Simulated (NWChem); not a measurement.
# B3LYP/def2-SVP run of C4H5N (pyrrole)

What is the vertical ionisation energy of C4H5N (pyrrole) at B3LYP/def2-SVP? 

The results are computed with NWChem 7.3.0.

**Experimental background.**

Electron energy loss spectroscopy of the gas, at a resolution of 18 meV, places the N-H stretch $\nu_1$, the stiffest mode, at 437 meV and the N-H out-of-plane bend $\nu_{16}$, the softest, at 59 meV [2]. The C-H out-of-plane bends $\nu_{11}$, $\nu_{13}$ and $\nu_{14}$ form a group centred near 89 meV [2], a value for the unresolved group and not for a separately resolved mode. The stretch is an anharmonic fundamental, and a harmonic calculation should come out higher by roughly 20 meV.

Excitation curves of the vibrations in the same experiment show temporary anion resonances centred at about 2.45 eV, assigned to $\pi_1^*(b_1)$, and 3.5 eV, assigned to $\pi_2^*(a_2)$ [2]. These are electron attachment energies above the vacuum level; they lie in the continuum and are not to be equated with virtual orbital energies.

The positron binding energy is $165 \pm 10$ meV, from energy-resolved annihilation in the gas, where binding shifts the C-H stretch resonance down to a peak near 0.2 eV [1]. Significant annihilation also occurs over a broad range without fundamental modes, which makes the fit less certain [1].

Sources

[1] "Positron annihilation and binding in aromatic and other ring molecules" (2023, arXiv:2312.02779)
[2] "Coupling of distant parts of pyrrole molecule through virtual and resonant states" (2022, arXiv:2208.13539)

This is context; the session makes no direct comparison.

## 1. Starting point

The species is C4H5N (10 atoms), meant as a singlet with charge 0. As SMILES, `c1cc[nH]c1`. Geometry: relaxed at PBE0-D4/def2-TZVP.

Bond lengths: C1–C2 1.417 Å, C2–C3 1.371 Å, C3–N4 1.363 Å, C1–C5 1.371 Å, N4–C5 1.363 Å, C1–H6 1.079 Å, C2–H7 1.079 Å, C3–H8 1.078 Å, N4–H9 1.003 Å, C5–H10 1.078 Å. Some angles: C1–C2–C3 107.3°, C2–C1–C5 107.3°, C2–C3–N4 107.7°, C3–N4–C5 110.0°, C1–C5–N4 107.7°, C1–C2–H7 126.9°, C3–C2–H7 125.7°, C2–C1–H6 126.9°, C5–C1–H6 125.7°, C2–C3–H8 131.0°.

## 2. A single-point energy at B3LYP/def2-SVP

test.xyz

```xyz
10
C4H5N
C      0.384600     0.594100    -0.956400
C      0.750200    -0.724400    -0.589800
C      0.090300    -1.022300     0.574600
N     -0.655400     0.066100     0.918400
C     -0.486100     1.056300    -0.003400
H      0.721300     1.143400    -1.821400
H      1.421500    -1.381800    -1.119400
H      0.092400    -1.914300     1.179700
H     -1.241900     0.129000     1.729700
H     -0.993800     2.002600     0.090700
```

test.nw

```
start test
title "C4H5N"
memory 2200 mb

geometry units angstrom noautosym nocenter noautoz
   load format xyz test.xyz
end

basis spherical bse
   * library def2-SVP
end

dft
   xc b3lyp
   grid medium
   convergence energy 1e-08
   maxiter 100
   mulliken
   print low
end

task dft energy
```

Command:

```
nwchem test.nw > test.out
```

The program printed:

```text
[...]
 d= 0,ls=0.0,diis     1   -209.9652284009 -3.72D+02  1.01D-02  4.42D-01     1.6
[...]
 d= 0,ls=0.0,diis    10   -210.0206992933 -1.07D-09  2.17D-07  5.01D-10    14.6
         Total DFT energy =     -210.020699293303
      One electron energy =     -602.426314327871
           Coulomb energy =      261.162715293759
    Exchange-Corr. energy =      -30.491976037623
 Nuclear repulsion energy =      161.734875778433
[...]
      Total Density - Mulliken Population Analysis
     ---------------------------------------------
    Atom       Charge   Shell Charges
 -----------   ------   -------------------------------------------------------
    1 C    6     6.02   1.99  0.90  0.28  2.12  0.69  0.04
    2 C    6     6.02   1.99  0.90  0.28  2.12  0.69  0.04
    3 C    6     5.96   1.99  0.91  0.23  2.11  0.69  0.05
    4 N    7     7.06   1.99  1.00  0.35  2.52  1.18  0.03
    5 C    6     5.96   1.99  0.91  0.23  2.11  0.69  0.05
    6 H    1     1.03   0.76  0.24  0.02
    7 H    1     1.03   0.76  0.24  0.02
    8 H    1     1.02   0.76  0.23  0.02
    9 H    1     0.88   0.73  0.11  0.04
   10 H    1     1.02   0.76  0.23  0.02
[...]
```

Run time: 15 s. Hardware: 1 thread of AMD EPYC 7R43 (Zen 3), shared host; peak memory 0.11 GiB.

## 3. The doublet cation

c4h5n.nw

```
start c4h5n
title "C4H5N"
memory 2200 mb
charge 1

geometry units angstrom noautosym nocenter noautoz
  C     0.384600    0.594100   -0.956400
  C     0.750200   -0.724400   -0.589800
  C     0.090300   -1.022300    0.574600
  N    -0.655400    0.066100    0.918400
  C    -0.486100    1.056300   -0.003400
  H     0.721300    1.143400   -1.821400
  H     1.421500   -1.381800   -1.119400
  H     0.092400   -1.914300    1.179700
  H    -1.241900    0.129000    1.729700
  H    -0.993800    2.002600    0.090700
end

basis "ao basis" spherical bse
  C library def2-SVP
  N library def2-SVP
  H library def2-SVP
end

dft
  xc b3lyp
  mult 2
  grid medium
  convergence energy 1e-08
  iterations 100
  mulliken
  print low
end

task dft energy
```

Command:

```
nwchem c4h5n.nw > c4h5n.out
```

The program printed:

```text
[...]
 d= 0,ls=0.0,diis     1   -209.6305025437 -3.71D+02  5.73D-03  2.05D-01     3.3
[...]
 d= 0,ls=0.0,diis    12   -209.7181895519 -1.76D-09  1.31D-07  1.90D-10    32.7
[...]
         Total DFT energy =     -209.718189551941
      One electron energy =     -593.148825218823
           Coulomb energy =      251.890503733944
    Exchange-Corr. energy =      -30.194743845494
 Nuclear repulsion energy =      161.734875778433
[...]
      Total Density - Mulliken Population Analysis
     ---------------------------------------------
    Atom       Charge   Shell Charges
 -----------   ------   -------------------------------------------------------
    1 C    6     5.97   1.99  0.93  0.30  2.11  0.61  0.03
    2 C    6     5.97   1.99  0.93  0.30  2.11  0.61  0.03
    3 C    6     5.78   1.99  0.96  0.23  2.04  0.51  0.05
    4 N    7     7.07   1.99  1.00  0.37  2.53  1.17  0.02
    5 C    6     5.78   1.99  0.96  0.23  2.04  0.51  0.05
    6 H    1     0.91   0.73  0.15  0.02
    7 H    1     0.91   0.73  0.15  0.02
    8 H    1     0.89   0.73  0.14  0.02
    9 H    1     0.81   0.70  0.07  0.04
   10 H    1     0.89   0.73  0.14  0.02
[...]
      <S2> =      0.7598 (Exact =     0.7500)
[...]
```

Wall time 34 s (1 thread of AMD EPYC 7R43 (Zen 3), shared host); peak memory 0.098 GiB.

## 4. Results

At B3LYP/def2-SVP:

```
                                          quantity          value
                       singlet C4H5N: total energy  -210.02070 Eh
                      doublet cation: total energy  -209.71819 Eh
                              doublet cation: ⟨S²⟩          0.760
vertical ionisation energy (to the doublet cation)       8.232 eV
```

Removing an electron at fixed nuclei costs 8.23 eV (190 kcal/mol). Mulliken charges (singlet C4H5N) run from -0.06 on N4 to +0.12 on H9; they depend strongly on the basis. Mulliken charges (doublet cation) run from -0.07 on N4 to +0.22 on C3; they depend strongly on the basis.
